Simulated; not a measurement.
# CH4Al (doublet): PBE, r2SCAN, PBE0, B3LYP, r2SCAN0 over vertical spin and charge gaps and displaced geometries, cc-pVDZ

Aim: run CH4Al (doublet) with these functionals over vertical spin and charge gaps and displaced geometries, and hold them against the top wave-function level at the same points.

Method: cc-pVDZ, all electrons in the functionals; program: unnamed code, Gaussian basis.

To be run: PBE, r2SCAN, PBE0, B3LYP, r2SCAN0, at charge 0, doublet; charge 0, quartet; charge 1, singlet; charge 1, triplet; displaced geometry v1; displaced geometry v2 (not every functional at every point).

20 further runs of the same task are left out: 1 for a mislabelled method, 8 that didn't finish, 11 set aside as unsound or not needed.

## (1) The system

The geometry is a PBE0/def2-TZVP stationary point (not a proven minimum).

6 atoms, charge 0, spin multiplicity 2.

Atoms are counted from 1 here; the program's logs count them from 0.

Bond lengths: Al1–C2 1.965 Å, Al1–H3 1.609 Å, C2–H4 1.091 Å, C2–H5 1.096 Å, C2–H6 1.096 Å. Angles: C2–Al1–H3 117.6°, Al1–C2–H4 114.3°, Al1–C2–H5 109.3°, Al1–C2–H6 109.3°, H4–C2–H5 108.3°, H4–C2–H6 108.3°, H5–C2–H6 106.9°.

As a file:

```xyz
6
CH4Al
Al    0.0000   -0.1002    0.6905
C     0.0000    0.0826   -1.2663
H     0.0000    1.2508    1.5650
H     0.0000   -0.8652   -1.8062
H     0.8807    0.6566   -1.5772
H    -0.8807    0.6566   -1.5772
```

No dispersion term is added. B3LYP takes the VWN-RPA correlation.

The geometry shown and the zero of energy belong to the point charge 0, doublet. The yardstick, UCCSDT(Q), and other wave-function levels (R restricted, U unrestricted, valence and pair active spaces) come from earlier runs.

## (2) PBE, charge 0, doublet

in.yaml reads:

```yaml
crystal:
  periodic: [false, false, false]
  atoms:
    - {symbol: Al, position_ang: [0.000000, -0.100225, 0.690538]}
    - {symbol: C, position_ang: [0.000000, 0.082589, -1.266301]}
    - {symbol: H, position_ang: [0.000000, 1.250798, 1.564976]}
    - {symbol: H, position_ang: [0.000000, -0.865219, -1.806220]}
    - {symbol: H, position_ang: [0.880712, 0.656598, -1.577205]}
    - {symbol: H, position_ang: [-0.880712, 0.656598, -1.577205]}
basis:
  gaussian: {orbitals: cc-pVDZ}
magnetization: {spin_polarized: true, initial_magnetization: 1}
hamiltonian: {xc: {name: PBE}}
output: {orbitals: {seedname: orbitals}}
```

On the command line:

```console
$ dft run in.yaml --threads 1 --pin off --events-out ev --progress --plain --max-ram 2393MiB
```

The program printed, shortened:

```text
Functional definition: PBE
  name "PBE"
  cite "Perdew, Burke & Ernzerhof, Phys. Rev. Lett. 77, 3865 (1996) doi:10.1103/PhysRevLett.77.3865"
  parent pbe
[...]
665 factors; their error is unknown
[...]
mean field -7692.11163102 eV, -282.6798885394 hartree, gradient 6.6e-6 eV, S^2 0.751044; 0 other end points of the search recorded, 0 dependent functions left out
reference -7692.11166794 eV, -282.6798898961 hartree; 12, 11 occupied and 40, 41 virtual orbitals, 665 factors
Total energy: -7692.11166794 eV, -282.6798898961 hartree
```

Wall time 1.1 s (1 thread of Arm Neoverse V2, shared host).

From the report: ⟨S²⟩ of the determinant 0.751 (pure doublet: 0.75).

## (3) PBE, charge 0, quartet

in.yaml, as its differences from that of step 2:

```diff
@@ -11,3 +11,3 @@
   gaussian: {orbitals: cc-pVDZ}
-magnetization: {spin_polarized: true, initial_magnetization: 1}
+magnetization: {spin_polarized: true, initial_magnetization: 3}
 hamiltonian: {xc: {name: PBE}}
```

Same command.

The program printed, shortened:

```text
Functional definition: PBE
  name "PBE"
  cite "Perdew, Burke & Ernzerhof, Phys. Rev. Lett. 77, 3865 (1996) doi:10.1103/PhysRevLett.77.3865"
  parent pbe
[...]
665 factors; their error is unknown
[...]
mean field -7687.81753523 eV, -282.5220834300 hartree, gradient 2.8e-5 eV, S^2 3.753128; 0 other end points of the search recorded, 0 dependent functions left out
reference -7687.81757654 eV, -282.5220849480 hartree; 13, 10 occupied and 39, 42 virtual orbitals, 665 factors
Total energy: -7687.81757654 eV, -282.5220849480 hartree
```

It took 1.1 s on 1 thread of Arm Neoverse V2, shared host.

From the report: ⟨S²⟩ of the determinant 3.753 (pure quartet: 3.75).

From charge 0, doublet: +414.3 kJ/mol.

## (4) PBE, charge 1, singlet

in.yaml, as its differences from that of step 3:

```diff
@@ -11,3 +11,3 @@
   gaussian: {orbitals: cc-pVDZ}
-magnetization: {spin_polarized: true, initial_magnetization: 3}
+total_charge: 1
 hamiltonian: {xc: {name: PBE}}
```

Launched as before.

The program printed, shortened:

```text
Functional definition: PBE
  name "PBE"
  cite "Perdew, Burke & Ernzerhof, Phys. Rev. Lett. 77, 3865 (1996) doi:10.1103/PhysRevLett.77.3865"
  parent pbe
[...]
665 factors; their error is unknown
[...]
mean field -7684.76284834 eV, -282.4098257571 hartree, gradient 7.7e-6 eV, S^2 0.000000; 0 other end points of the search recorded, 0 dependent functions left out
reference -7684.76288600 eV, -282.4098271410 hartree; 11, 11 occupied and 41, 41 virtual orbitals, 665 factors
Total energy: -7684.76288600 eV, -282.4098271410 hartree
```

Run time: 0.6 s. Hardware: 1 thread of Arm Neoverse V2, shared host.

From charge 0, doublet: +709.0 kJ/mol.

## (5) PBE, charge 1, triplet

in.yaml, as its differences from that of step 4:

```diff
@@ -12,2 +12,3 @@
 total_charge: 1
+magnetization: {spin_polarized: true, initial_magnetization: 2}
 hamiltonian: {xc: {name: PBE}}
```

Same command.

The program printed, shortened:

```text
Functional definition: PBE
  name "PBE"
  cite "Perdew, Burke & Ernzerhof, Phys. Rev. Lett. 77, 3865 (1996) doi:10.1103/PhysRevLett.77.3865"
  parent pbe
[...]
665 factors; their error is unknown
[...]
mean field -7682.10736624 eV, -282.3122385898 hartree, gradient 2.7e-5 eV, S^2 2.006533; 0 other end points of the search recorded, 0 dependent functions left out
reference -7682.10740318 eV, -282.3122399476 hartree; 12, 10 occupied and 40, 42 virtual orbitals, 665 factors
Total energy: -7682.10740318 eV, -282.3122399476 hartree
```

It took 1 s on 1 thread of Arm Neoverse V2, shared host.

From the report: ⟨S²⟩ of the determinant 2.007 (pure triplet: 2.00).

From charge 0, doublet: +965.3 kJ/mol.

## (6) PBE, displaced geometry v1

in.yaml reads:

```yaml
crystal:
  periodic: [false, false, false]
  atoms:
    - {symbol: Al, position_ang: [0.003533, -0.095802, 0.698137]}
    - {symbol: C, position_ang: [0.002700, 0.070869, -1.269855]}
    - {symbol: H, position_ang: [0.050664, 1.298389, 1.518808]}
    - {symbol: H, position_ang: [-0.052113, -0.880443, -1.822585]}
    - {symbol: H, position_ang: [0.786214, 0.657554, -1.645060]}
    - {symbol: H, position_ang: [-0.911499, 0.644535, -1.607875]}
basis:
  gaussian: {orbitals: cc-pVDZ}
magnetization: {spin_polarized: true, initial_magnetization: 1}
hamiltonian: {xc: {name: PBE}}
output: {orbitals: {seedname: orbitals}}
```

The command is unchanged.

The program printed, shortened:

```text
Functional definition: PBE
  name "PBE"
  cite "Perdew, Burke & Ernzerhof, Phys. Rev. Lett. 77, 3865 (1996) doi:10.1103/PhysRevLett.77.3865"
  parent pbe
[...]
665 factors; their error is unknown
[...]
mean field -7692.03006184 eV, -282.6768909275 hartree, gradient 2.2e-5 eV, S^2 0.751075; 0 other end points of the search recorded, 0 dependent functions left out
reference -7692.03009846 eV, -282.6768922731 hartree; 12, 11 occupied and 40, 41 virtual orbitals, 665 factors
Total energy: -7692.03009846 eV, -282.6768922731 hartree
```

It took 1.1 s on 1 thread of Arm Neoverse V2, shared host.

From the report: ⟨S²⟩ of the determinant 0.751 (pure doublet: 0.75).

From charge 0, doublet: +7.9 kJ/mol.

## (7) PBE, displaced geometry v2

in.yaml reads:

```yaml
crystal:
  periodic: [false, false, false]
  atoms:
    - {symbol: Al, position_ang: [0.050156, -0.096002, 0.690078]}
    - {symbol: C, position_ang: [-0.114718, 0.095185, -1.255168]}
    - {symbol: H, position_ang: [-0.038097, 1.230971, 1.567929]}
    - {symbol: H, position_ang: [0.045011, -0.940316, -1.785053]}
    - {symbol: H, position_ang: [0.822665, 0.562368, -1.658921]}
    - {symbol: H, position_ang: [-0.805229, 0.582631, -1.639955]}
basis:
  gaussian: {orbitals: cc-pVDZ}
magnetization: {spin_polarized: true, initial_magnetization: 1}
hamiltonian: {xc: {name: PBE}}
output: {orbitals: {seedname: orbitals}}
```

Launched as before.

The program printed, shortened:

```text
Functional definition: PBE
  name "PBE"
  cite "Perdew, Burke & Ernzerhof, Phys. Rev. Lett. 77, 3865 (1996) doi:10.1103/PhysRevLett.77.3865"
  parent pbe
[...]
665 factors; their error is unknown
[...]
mean field -7691.20514547 eV, -282.6465758098 hartree, gradient 2.6e-5 eV, S^2 0.751030; 0 other end points of the search recorded, 0 dependent functions left out
reference -7691.20518216 eV, -282.6465771584 hartree; 12, 11 occupied and 40, 41 virtual orbitals, 665 factors
Total energy: -7691.20518216 eV, -282.6465771584 hartree
```

Run time: 1.1 s. Hardware: 1 thread of Arm Neoverse V2, shared host.

From the report: ⟨S²⟩ of the determinant 0.751 (pure doublet: 0.75).

From charge 0, doublet: +87.5 kJ/mol.

## (8) r2SCAN, charge 0, doublet

in.yaml reads:

```yaml
crystal:
  periodic: [false, false, false]
  atoms:
    - {symbol: Al, position_ang: [0.000000, -0.100225, 0.690538]}
    - {symbol: C, position_ang: [0.000000, 0.082589, -1.266301]}
    - {symbol: H, position_ang: [0.000000, 1.250798, 1.564976]}
    - {symbol: H, position_ang: [0.000000, -0.865219, -1.806220]}
    - {symbol: H, position_ang: [0.880712, 0.656598, -1.577205]}
    - {symbol: H, position_ang: [-0.880712, 0.656598, -1.577205]}
basis:
  gaussian: {orbitals: cc-pVDZ}
magnetization: {spin_polarized: true, initial_magnetization: 1}
hamiltonian: {xc: {name: r2SCAN}}
output: {forces: true}
```

Same command.

The program printed:

```text
Functional definition: r2SCAN
  name "r2SCAN"
  cite "Furness, Kaplan, Ning, Perdew & Sun, J. Phys. Chem. Lett. 11, 8208 (2020) doi:10.1021/acs.jpclett.0c02405"
  cite "Furness, Kaplan, Ning, Perdew & Sun, J. Phys. Chem. Lett. 11, 9248 (2020) doi:10.1021/acs.jpclett.0c03077"
  parent r2scan
  parameter k0 = 0.174
  parameter k1 = 0.065
  parameter a1 = 4.9479
  exchange = r2scan_x(k0 = k0, k1 = k1, a1 = a1)
  correlation = r2scan_c
665 factors; their error is unknown
mean field evaluation 1: about -7689.3883 eV, gradient 3.6e1 eV
mean field evaluation 2: about -7677.4249 eV, gradient 5.2e1 eV
mean field evaluation 4: about -7696.1551 eV, gradient 1.3e0 eV
mean field evaluation 8: about -7696.1466 eV, gradient 2.5e-2 eV
mean field evaluation 16: about -7696.1467 eV, gradient 4.1e-5 eV
mean field -7696.14665253 eV, -282.8281728450 hartree, gradient 4.1e-5 eV, S^2 0.752179; 0 other end points of the search recorded, 0 dependent functions left out
the calculation of the forces begins
reference -7696.14666640 eV, -282.8281733547 hartree; 12, 11 occupied and 40, 41 virtual orbitals, 665 factors
Total energy: -7696.14666640 eV, -282.8281733547 hartree
Atom 0 at     0.000000    -0.100225     0.690538 Å, force     0.000000    -0.109809     0.169171 eV/Å
Atom 1 at     0.000000     0.082589    -1.266301 Å, force    -0.000000    -0.068115     0.181501 eV/Å
Atom 2 at     0.000000     1.250798     1.564976 Å, force    -0.000000     0.096808     0.055047 eV/Å
Atom 3 at     0.000000    -0.865219    -1.806220 Å, force    -0.000000    -0.276646    -0.195066 eV/Å
Atom 4 at     0.880712     0.656598    -1.577205 Å, force     0.251194     0.178881    -0.105327 eV/Å
Atom 5 at    -0.880712     0.656598    -1.577205 Å, force    -0.251194     0.178881    -0.105327 eV/Å
Dipole moment:    -0.000000    -0.052993    -0.151871 e Å
```

It took 2.9 s on 1 thread of Arm Neoverse V2, shared host.

From the report: ⟨S²⟩ of the determinant 0.752 (pure doublet: 0.75).

## (9) r2SCAN, charge 0, quartet

in.yaml, as its differences from that of step 8:

```diff
@@ -11,3 +11,3 @@
   gaussian: {orbitals: cc-pVDZ}
-magnetization: {spin_polarized: true, initial_magnetization: 1}
+magnetization: {spin_polarized: true, initial_magnetization: 3}
 hamiltonian: {xc: {name: r2SCAN}}
```

Launched as before.

The program printed:

```text
Functional definition: r2SCAN
  name "r2SCAN"
  cite "Furness, Kaplan, Ning, Perdew & Sun, J. Phys. Chem. Lett. 11, 8208 (2020) doi:10.1021/acs.jpclett.0c02405"
  cite "Furness, Kaplan, Ning, Perdew & Sun, J. Phys. Chem. Lett. 11, 9248 (2020) doi:10.1021/acs.jpclett.0c03077"
  parent r2scan
  parameter k0 = 0.174
  parameter k1 = 0.065
  parameter a1 = 4.9479
  exchange = r2scan_x(k0 = k0, k1 = k1, a1 = a1)
  correlation = r2scan_c
665 factors; their error is unknown
mean field evaluation 1: about -7685.6846 eV, gradient 3.4e1 eV
mean field evaluation 2: about -7672.0575 eV, gradient 5.1e1 eV
mean field evaluation 4: about -7691.1393 eV, gradient 8.3e0 eV
mean field evaluation 8: about -7691.8864 eV, gradient 2.3e-1 eV
mean field evaluation 16: about -7691.8602 eV, gradient 1.4e-4 eV
mean field -7691.86021379 eV, -282.6706491268 hartree, gradient 2.0e-5 eV, S^2 3.758106; 0 other end points of the search recorded, 0 dependent functions left out
the calculation of the forces begins
reference -7691.86022801 eV, -282.6706496494 hartree; 13, 10 occupied and 39, 42 virtual orbitals, 665 factors
Total energy: -7691.86022801 eV, -282.6706496494 hartree
Atom 0 at     0.000000    -0.100225     0.690538 Å, force     0.000000    -2.591919     1.836604 eV/Å
Atom 1 at     0.000000     0.082589    -1.266301 Å, force    -0.000000     1.837883    -3.130602 eV/Å
Atom 2 at     0.000000     1.250798     1.564976 Å, force    -0.000000     1.429595     0.065897 eV/Å
Atom 3 at     0.000000    -0.865219    -1.806220 Å, force    -0.000000    -0.816779     0.705383 eV/Å
Atom 4 at     0.880712     0.656598    -1.577205 Å, force     0.345180     0.070610     0.261359 eV/Å
Atom 5 at    -0.880712     0.656598    -1.577205 Å, force    -0.345180     0.070610     0.261359 eV/Å
Dipole moment:    -0.000000     0.269135    -0.534119 e Å
```

Run time: 2.8 s. Hardware: 1 thread of Arm Neoverse V2, shared host.

From the report: ⟨S²⟩ of the determinant 3.758 (pure quartet: 3.75).

From charge 0, doublet: +413.6 kJ/mol.

## (10) r2SCAN, charge 1, singlet

in.yaml, as its differences from that of step 9:

```diff
@@ -11,4 +11,3 @@
   gaussian: {orbitals: cc-pVDZ}
-magnetization: {spin_polarized: true, initial_magnetization: 3}
+total_charge: 1
 hamiltonian: {xc: {name: r2SCAN}}
-output: {forces: true}
```

Launched as before.

The program printed, shortened:

```text
Functional definition: r2SCAN
  name "r2SCAN"
  cite "Furness, Kaplan, Ning, Perdew & Sun, J. Phys. Chem. Lett. 11, 8208 (2020) doi:10.1021/acs.jpclett.0c02405"
  cite "Furness, Kaplan, Ning, Perdew & Sun, J. Phys. Chem. Lett. 11, 9248 (2020) doi:10.1021/acs.jpclett.0c03077"
  parent r2scan
[...]
665 factors; their error is unknown
[...]
mean field -7688.64514429 eV, -282.5524975016 hartree, gradient 8.4e-6 eV, S^2 0.000000; 0 other end points of the search recorded, 0 dependent functions left out
reference -7688.64515541 eV, -282.5524979105 hartree; 11, 11 occupied and 41, 41 virtual orbitals, 665 factors
Total energy: -7688.64515541 eV, -282.5524979105 hartree
```

Run time: 1.4 s. Hardware: 1 thread of Arm Neoverse V2, shared host.

From charge 0, doublet: +723.8 kJ/mol.

## (11) r2SCAN, charge 1, triplet

in.yaml, as its differences from that of step 10:

```diff
@@ -12,2 +12,4 @@
 total_charge: 1
+magnetization: {spin_polarized: true, initial_magnetization: 2}
 hamiltonian: {xc: {name: r2SCAN}}
+output: {forces: true}
```

Launched as before.

The program printed:

```text
Functional definition: r2SCAN
  name "r2SCAN"
  cite "Furness, Kaplan, Ning, Perdew & Sun, J. Phys. Chem. Lett. 11, 8208 (2020) doi:10.1021/acs.jpclett.0c02405"
  cite "Furness, Kaplan, Ning, Perdew & Sun, J. Phys. Chem. Lett. 11, 9248 (2020) doi:10.1021/acs.jpclett.0c03077"
  parent r2scan
  parameter k0 = 0.174
  parameter k1 = 0.065
  parameter a1 = 4.9479
  exchange = r2scan_x(k0 = k0, k1 = k1, a1 = a1)
  correlation = r2scan_c
665 factors; their error is unknown
mean field evaluation 1: about -7668.3293 eV, gradient 5.5e1 eV
mean field evaluation 2: about -7571.8377 eV, gradient 1.0e2 eV
mean field evaluation 4: about -7684.3449 eV, gradient 1.3e1 eV
mean field evaluation 8: about -7686.1243 eV, gradient 7.8e-2 eV
mean field evaluation 16: about -7686.0967 eV, gradient 1.2e-4 eV
mean field -7686.09665107 eV, -282.4588421032 hartree, gradient 2.0e-5 eV, S^2 2.016065; 0 other end points of the search recorded, 0 dependent functions left out
the calculation of the forces begins
reference -7686.09666443 eV, -282.4588425945 hartree; 12, 10 occupied and 40, 42 virtual orbitals, 665 factors
Total energy: -7686.09666443 eV, -282.4588425945 hartree
Atom 0 at     0.000000    -0.100225     0.690538 Å, force     0.000000    -2.430648     1.347036 eV/Å
Atom 1 at     0.000000     0.082589    -1.266301 Å, force    -0.000000     1.550096    -3.068017 eV/Å
Atom 2 at     0.000000     1.250798     1.564976 Å, force    -0.000000     1.410208     0.051941 eV/Å
Atom 3 at     0.000000    -0.865219    -1.806220 Å, force    -0.000000    -1.044843     0.743984 eV/Å
Atom 4 at     0.880712     0.656598    -1.577205 Å, force     0.465333     0.257594     0.462528 eV/Å
Atom 5 at    -0.880712     0.656598    -1.577205 Å, force    -0.465333     0.257594     0.462528 eV/Å
Dipole moment:    -0.000000     0.163939     0.029010 e Å
```

Run time: 2.7 s. Hardware: 1 thread of Arm Neoverse V2, shared host.

From the report: ⟨S²⟩ of the determinant 2.016 (pure triplet: 2.00).

From charge 0, doublet: +969.7 kJ/mol.

## (12) r2SCAN, displaced geometry v1

in.yaml reads:

```yaml
crystal:
  periodic: [false, false, false]
  atoms:
    - {symbol: Al, position_ang: [0.003533, -0.095802, 0.698137]}
    - {symbol: C, position_ang: [0.002700, 0.070869, -1.269855]}
    - {symbol: H, position_ang: [0.050664, 1.298389, 1.518808]}
    - {symbol: H, position_ang: [-0.052113, -0.880443, -1.822585]}
    - {symbol: H, position_ang: [0.786214, 0.657554, -1.645060]}
    - {symbol: H, position_ang: [-0.911499, 0.644535, -1.607875]}
basis:
  gaussian: {orbitals: cc-pVDZ}
magnetization: {spin_polarized: true, initial_magnetization: 1}
hamiltonian: {xc: {name: r2SCAN}}
```

The command is unchanged.

The program printed, shortened:

```text
Functional definition: r2SCAN
  name "r2SCAN"
  cite "Furness, Kaplan, Ning, Perdew & Sun, J. Phys. Chem. Lett. 11, 8208 (2020) doi:10.1021/acs.jpclett.0c02405"
  cite "Furness, Kaplan, Ning, Perdew & Sun, J. Phys. Chem. Lett. 11, 9248 (2020) doi:10.1021/acs.jpclett.0c03077"
  parent r2scan
[...]
665 factors; their error is unknown
[...]
mean field -7696.06505113 eV, -282.8251740486 hartree, gradient 6.3e-5 eV, S^2 0.752223; 0 other end points of the search recorded, 0 dependent functions left out
reference -7696.06506495 eV, -282.8251745568 hartree; 12, 11 occupied and 40, 41 virtual orbitals, 665 factors
Total energy: -7696.06506495 eV, -282.8251745568 hartree
```

Run time: 2.6 s. Hardware: 1 thread of Arm Neoverse V2, shared host.

From the report: ⟨S²⟩ of the determinant 0.752 (pure doublet: 0.75).

From charge 0, doublet: +7.9 kJ/mol.

## (13) r2SCAN, displaced geometry v2

in.yaml reads:

```yaml
crystal:
  periodic: [false, false, false]
  atoms:
    - {symbol: Al, position_ang: [0.050156, -0.096002, 0.690078]}
    - {symbol: C, position_ang: [-0.114718, 0.095185, -1.255168]}
    - {symbol: H, position_ang: [-0.038097, 1.230971, 1.567929]}
    - {symbol: H, position_ang: [0.045011, -0.940316, -1.785053]}
    - {symbol: H, position_ang: [0.822665, 0.562368, -1.658921]}
    - {symbol: H, position_ang: [-0.805229, 0.582631, -1.639955]}
basis:
  gaussian: {orbitals: cc-pVDZ}
magnetization: {spin_polarized: true, initial_magnetization: 1}
hamiltonian: {xc: {name: r2SCAN}}
```

The command is unchanged.

The program printed, shortened:

```text
Functional definition: r2SCAN
  name "r2SCAN"
  cite "Furness, Kaplan, Ning, Perdew & Sun, J. Phys. Chem. Lett. 11, 8208 (2020) doi:10.1021/acs.jpclett.0c02405"
  cite "Furness, Kaplan, Ning, Perdew & Sun, J. Phys. Chem. Lett. 11, 9248 (2020) doi:10.1021/acs.jpclett.0c03077"
  parent r2scan
[...]
665 factors; their error is unknown
[...]
mean field -7695.25598667 eV, -282.7954414781 hartree, gradient 5.0e-5 eV, S^2 0.752074; 0 other end points of the search recorded, 0 dependent functions left out
reference -7695.25600062 eV, -282.7954419908 hartree; 12, 11 occupied and 40, 41 virtual orbitals, 665 factors
Total energy: -7695.25600062 eV, -282.7954419908 hartree
```

Wall time 2.4 s (1 thread of Arm Neoverse V2, shared host).

From the report: ⟨S²⟩ of the determinant 0.752 (pure doublet: 0.75).

From charge 0, doublet: +85.9 kJ/mol.

[end of part 1 of 3]
